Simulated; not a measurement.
## Work function of the (100) face of fcc Al: levels of theory against measurement

Reference value: 4.31 eV (measured, temperature not stated, our sources range from 4.31 to 4.42; as tabulated in Tran et al. (2019), arXiv:1902.07811).

| level (code) | value (eV) |
|---|---|
| LDA | 4.39 |
| PBE | ___ |
| PBEsol | 4.29 |
| r²SCAN | 4.31 |
| HSE06 | 4.30 |

Problem. Fill in the missing entries.

Solution. 
- PBE, value (eV): 4.23

Differences against the reference: LDA +0.080 eV, PBE -0.080 eV, PBEsol -0.020 eV, r²SCAN 0.00 eV, HSE06 -0.010 eV.

Any of these levels can be the nearest once the reference is moved by up to 0.11 eV (a margin picked here for doubts on the reference and the settings, and for temperature and zero-point motion) and values within 0.033 eV count as equal. Within 0.2 eV: LDA, PBE, PBEsol, r²SCAN, HSE06.

Computed faces are unreconstructed. The LDA and r²SCAN slabs have 8 atomic layers, the PBE, PBEsol and HSE06 slabs 6. The work function of thin Al slabs varies with thickness, so small differences between levels may come from the slabs and not the functionals. HSE06: exact exchange on metals is sensitive to the k mesh and can open a false gap. HSE06: the run warned that the count of filled bands differs between k points. Values are at the level's own relaxed cell; HSE06 at the r²SCAN cell. The program's density-functional and Hartree–Fock values are scalar-relativistic unless marked +SOC, with PAW data made under PBE.

Differences are worked out from the printed values.
